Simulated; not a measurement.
Computed properties of BeBr2

BeBr₂:
```yaml
crystal:
  lattice:
    - [-2.79207, 5.24748, 2.76606]
    - [2.79207, -5.24748, 2.76606]
    - [2.79207, 5.24748, -2.76606]
  atoms:
    - { symbol: Be, position: [0.25000, 0.25000, 0.00000] }
    - { symbol: Be, position: [0.75000, 0.75000, 0.00000] }
    - { symbol: Br, position: [0.11450, 0.21459, 0.32910] }
    - { symbol: Br, position: [0.88550, 0.78541, 0.67090] }
    - { symbol: Br, position: [0.38550, 0.71459, 0.10009] }
    - { symbol: Br, position: [0.61450, 0.28541, 0.89991] }
```

Space group Ibam (No. 72); conventional cell a = 5.584 Å, b = 10.495 Å, c = 5.532 Å, α = β = γ = 90.00°.

Method: r²SCAN+D4 in a plane-wave PAW code. The cell and atoms are relaxed at this level. Other levels are named where they apply.

**Cell and energy**

| Quantity | Result |
|---|---|
| Volume per atom | 27.02 Å³ |
| Density | 3.46 g/cm³ |
| Formation energy from the elements (no fitted shifts) | -1.15 eV/atom |

**Electronic structure**

| Quantity | Result |
|---|---|
| Band gap | 6.01 eV (indirect) |
| Valence-band maximum | on the Σ0–Γ line, 16 % of the way from Σ0 (k = 0.271, -0.271, -0.271 in fractions of the reciprocal vectors) |
| Conduction-band minimum | at Γ |
| Smallest direct gap on the standard path | 6.21 eV |
| Electron effective mass | 0.49, 0.56, 0.68 mₑ (principal values) |
| Hole effective mass | 1.7, 2.1, 9.0 mₑ (principal values) |

**Mechanics**

| Quantity | Value |
|---|---|
| Bulk modulus (Birch–Murnaghan fit) | 8.4 GPa |
| Pressure derivative B′ | 9.1 |

**Charges**

| Property | Value |
|---|---|
| Bader charges | Be +1.69, Br -0.84 e |

Measured values beside these (the calculation is for a static lattice, so differences also hold thermal and zero-point effects unless the basis says static lattice):

| quantity | measured | r²SCAN+D4 | basis and source |
|---|---|---|---|
| ΔH_f (eV/atom) | -1.23 | -1.15 | room temperature; 298 K; as given in Amanda Wang, Ryan Kingsbury, Matthew McDermott et al., Scientific Reports (2021), doi:10.1038/s41598-021-94550-5 |

The workflow started from a Materials Project entry (that database holds measured and hypothetical structures alike); the Crystallography Open Database files this formula in space group No. 72, but the cells were not matched. Its standing as an ambient phase is unchecked. The cell was relaxed with r²SCAN+D4 under the symmetry of its start; its stability against distortions is not shown here. The references are the lowest solids computed at this level, not always the standard phases. Scalar-relativistic: spin–orbit coupling is off unless named, which matters more the heavier the elements.

Potentials: the later of the program's two PAW sets.
